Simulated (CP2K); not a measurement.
# AM1 run of H2CO (formaldehyde)

What is the vertical ionisation energy of H2CO (formaldehyde) at AM1? 

Program for the calculation: CP2K 2026.2.

5 further runs of the same task are left out: 2 that didn't finish, 3 set aside as unsound or not needed.

**Experimental background.**

From NIST CCCBDB, for the gas: vertical ionisation energy 10.88 eV; dipole moment 2.33 D.

The results are compared with them further down.

### 1 The structure to begin with

The species is H2CO (4 atoms), meant as a singlet with charge 0. As SMILES, `C=O`. The coordinates come from a PBE0-D4/def2-TZVP relaxation.

Bond lengths: C1–O2 1.195 Å, C1–H3 1.109 Å, C1–H4 1.109 Å. Angles: O2–C1–H3 122.0°, O2–C1–H4 122.0°, H3–C1–H4 116.0°.

### 2 Energy and forces at AM1

run.inp

```
&GLOBAL
  PROJECT run
  RUN_TYPE ENERGY_FORCE
  PRINT_LEVEL MEDIUM
&END GLOBAL

&FORCE_EVAL
  METHOD QS
  &DFT
    &QS
      METHOD AM1
      EPS_DEFAULT 1.0E-10
      &SE
        &COULOMB
          CUTOFF [angstrom] 50
          RC_RANGE [angstrom] 0
        &END COULOMB
        &EXCHANGE
          CUTOFF [angstrom] 50
          RC_RANGE [angstrom] 0
        &END EXCHANGE
      &END SE
    &END QS
    &POISSON
      PERIODIC NONE
      POISSON_SOLVER ANALYTIC
    &END POISSON
    &SCF
      SCF_GUESS ATOMIC
      EPS_SCF 1.0E-06
      MAX_SCF 80
      &DIAGONALIZATION
        ALGORITHM STANDARD
      &END DIAGONALIZATION
      &MIXING
        METHOD DIRECT_P_MIXING
        ALPHA 0.4
      &END MIXING
    &END SCF
    &PRINT
      &MOMENTS
        PERIODIC F
        REFERENCE COM
        MAX_MOMENT 1
      &END MOMENTS
      &MO ON
        ENERGIES T
        OCCUPATION_NUMBERS T
        NDIGITS 6
        &EACH
          QS_SCF 0
        &END EACH
        ADD_LAST NUMERIC
      &END MO
      &HIRSHFELD OFF
      &END HIRSHFELD
    &END PRINT
  &END DFT
  &SUBSYS
    &CELL
      ABC 11.2 11.7 11.6
      PERIODIC NONE
    &END CELL
    &COORD
      C     -0.002800    -0.002200    -0.003300
      O      0.692000     0.544400     0.801300
      H     -0.544800     0.559700    -0.790500
      H     -0.144300    -1.101900    -0.007500
    &END COORD
    &TOPOLOGY
      &CENTER_COORDINATES
      &END CENTER_COORDINATES
    &END TOPOLOGY
  &END SUBSYS
  &PRINT
    &FORCES ON
    &END FORCES
  &END PRINT
&END FORCE_EVAL
```

Started as:

```
OMP_NUM_THREADS=1 cp2k.psmp -i run.inp -o run.out
```

The program printed (excerpt; [...] marks lines left out):

```text
CP2K| version string:                                       CP2K version 2026.2
[...]
 GLOBAL| Method name                                                        CP2K
[...]
 GLOBAL| Run type                                                   ENERGY_FORCE
[...]
                             - Atoms:                                          4
[...]
                             - Spherical basis functions:                     10
[...]
 Number of electrons:                                                         12
[...]
     1 P_Mix/Diag. 0.40E+00    0.0     0.74117385       -14.3796493688 -1.44E+01
[...]
    15 DIIS/Diag.  0.34E-06    0.0     0.00000074       -17.4752065072 -6.48E-12
  *** SCF run converged in    15 steps ***
  Core-core repulsion energy [eV]:                            394.29798245453560
  Core Hamiltonian energy [eV]:                              -767.16682302597030
  Two-electron integral energy [eV]:                         -205.31142333651957
  Electronic energy [eV]:                                    -869.82253469422994
  Total energy [eV]:                                         -475.52455223969446
  Atomic reference energy [eV]:                               474.22009442624864
  Heat of formation [kcal/mol]:                               -30.08151418501424
[...]
 SE_DIPOLE| Moment [Debye]          1.25614633       0.98812365       1.45463582
 SE_DIPOLE| Derivative [a.u.]       0.00000000       0.00000000       0.00000000
 ENERGY| Total FORCE_EVAL ( QS ) energy [hartree]            -17.475206507188894
 FORCES| Atomic forces [hartree/bohr]
 FORCES|   Atom     x               y               z               |f|
 FORCES|      1 -3.88566868E-02 -3.06144268E-02 -4.49794314E-02   6.68598122E-02
 FORCES|      2  4.45197897E-02  3.50247660E-02  5.15514324E-02   7.65917495E-02
 FORCES|      3 -3.26722772E-03 -4.34794314E-04 -4.13176955E-03   5.28538955E-03
 FORCES|      4 -2.39587510E-03 -3.97554491E-03 -2.44023146E-03   5.24403513E-03
 FORCES| Sum    -2.77555756E-17  1.11022302E-16 -2.63677968E-16
 FORCES| Total atomic force                                       2.87441115E-16
[...]
```

It took 0.91 s on 1 thread of Intel Xeon 6975P-C (Granite Rapids), shared host; peak memory 0.18 GiB.

### 3 The doublet cation

run.inp

```
&GLOBAL
   PROJECT run
   RUN_TYPE ENERGY_FORCE
   PRINT_LEVEL MEDIUM
&END GLOBAL
&FORCE_EVAL
   METHOD QS
   &DFT
      CHARGE 1
      MULTIPLICITY 2
      UKS T
      &QS
         METHOD AM1
         EPS_DEFAULT 1.0E-10
         &SE
            &COULOMB
               CUTOFF [angstrom] 50
               RC_RANGE [angstrom] 0
            &END COULOMB
            &EXCHANGE
               CUTOFF [angstrom] 50
               RC_RANGE [angstrom] 0
            &END EXCHANGE
         &END SE
      &END QS
      ! isolated system
      &POISSON
         PERIODIC NONE
         POISSON_SOLVER ANALYTIC
      &END POISSON
      ! self-consistent field
      &SCF
         SCF_GUESS ATOMIC
         EPS_SCF 1.0E-06
         MAX_SCF 40
         &OT ON
            MINIMIZER DIIS
            PRECONDITIONER FULL_ALL
         &END OT
         &OUTER_SCF
            EPS_SCF 1.0E-06
            MAX_SCF 8
         &END OUTER_SCF
      &END SCF
      ! extra output
      &PRINT
         &MOMENTS
            PERIODIC F
            REFERENCE COM
            MAX_MOMENT 1
         &END MOMENTS
         &MO_CUBES
            NLUMO 5
            NHOMO -1
            WRITE_CUBE F
         &END MO_CUBES
         &HIRSHFELD OFF
         &END HIRSHFELD
      &END PRINT
   &END DFT
   ! structure
   &SUBSYS
      ! box in angstrom
      &CELL
         ABC [angstrom] 11.2 11.7 11.6
         PERIODIC NONE
      &END CELL
      &COORD
         C     -0.002800    -0.002200    -0.003300
         O      0.692000     0.544400     0.801300
         H     -0.544800     0.559700    -0.790500
         H     -0.144300    -1.101900    -0.007500
      &END COORD
      &TOPOLOGY
         &CENTER_COORDINATES
         &END CENTER_COORDINATES
      &END TOPOLOGY
   &END SUBSYS
   &PRINT
      &FORCES ON
      &END FORCES
   &END PRINT
&END FORCE_EVAL
```

Started as:

```
OMP_NUM_THREADS=1 cp2k.psmp -i run.inp -o run.out
```

The program printed (excerpt; [...] marks lines left out):

```text
CP2K| version string:                                       CP2K version 2026.2
[...]
 GLOBAL| Method name                                                        CP2K
[...]
 GLOBAL| Run type                                                   ENERGY_FORCE
[...]
                             - Atoms:                                          4
[...]
                             - Spherical basis functions:                     10
[...]
 Number of electrons:                                                          6
[...]
     1 OT DIIS     0.15E+00    0.0     0.26107086       -14.2830217624 -1.43E+01
[...]
     5 OT DIIS     0.15E+00    0.0     0.00000099       -17.0949705137 -5.27E-10
  *** SCF run converged in     5 steps ***
  Core-core repulsion energy [eV]:                            394.29798245453560
  Core Hamiltonian energy [eV]:                              -724.44434325270913
  Two-electron integral energy [eV]:                         -270.06288773394471
  Electronic energy [eV]:                                    -859.47578711968140
  Total energy [eV]:                                         -465.17780466514586
  Atomic reference energy [eV]:                               474.22009442624864
  Heat of formation [kcal/mol]:                               208.52017206681472
[...]
 SE_DIPOLE| Moment [Debye]          2.06532982       1.62501162       2.39156780
 SE_DIPOLE| Derivative [a.u.]       0.00000000       0.00000000       0.00000000
 *** WARNING in qs_scf_post_se.F:140 :: Printing of MO cube files not ***
 *** implemented for Semi-Empirical method.                           ***
 ENERGY| Total FORCE_EVAL ( QS ) energy [hartree]            -17.094970513787249
 FORCES| Atomic forces [hartree/bohr]
 FORCES|   Atom     x               y               z               |f|
 FORCES|      1 -1.52039358E-02 -1.19980821E-02 -1.75932573E-02   2.61655563E-02
 FORCES|      2  3.25888275E-02  2.56353780E-02  3.77360843E-02   5.60643946E-02
 FORCES|      3 -1.24695074E-02  8.81206129E-03 -1.74493359E-02   2.31866419E-02
 FORCES|      4 -4.91538433E-03 -2.24493572E-02 -2.69349111E-03   2.31384861E-02
 FORCES| Sum    -3.60822483E-16  9.71445147E-17 -1.38777878E-16
 FORCES| Total atomic force                                       3.98609107E-16
[...]
```

It took 1.4 s on 1 thread of Intel Xeon 6975P-C (Granite Rapids), shared host; peak memory 0.18 GiB.

### 4 Outcome

Level: AM1.

| quantity | value |
| --- | --- |
| singlet H2CO: total energy | -17.47521 Eh |
| singlet H2CO: dipole moment | 2.16 D |
| singlet H2CO: HOMO energy | -10.72 eV |
| singlet H2CO: heat of formation at this unrelaxed shape | -30.1 kcal/mol |
| singlet H2CO: largest force on an atom | 3.939 eV/Å |
| doublet cation: total energy | -17.09497 Eh |
| doublet cation: heat of formation at this unrelaxed shape | 208.5 kcal/mol |
| doublet cation: largest force on an atom | 2.883 eV/Å |
| vertical ionisation energy (to the doublet cation) | 10.347 eV |

In words: The vertical ionisation energy comes to 10.35 eV (998 kJ/mol). The largest force (singlet H2CO) is 3.94 eV/Å: the shape isn't a stationary point for this species at this level. The measured vertical value is 10.88 eV (NIST CCCBDB): this level is 0.53 eV (5 %) too low. Experiment gives 2.33 D for the dipole moment (NIST CCCBDB), so the computed value is 0.17 D (7 %) too low.
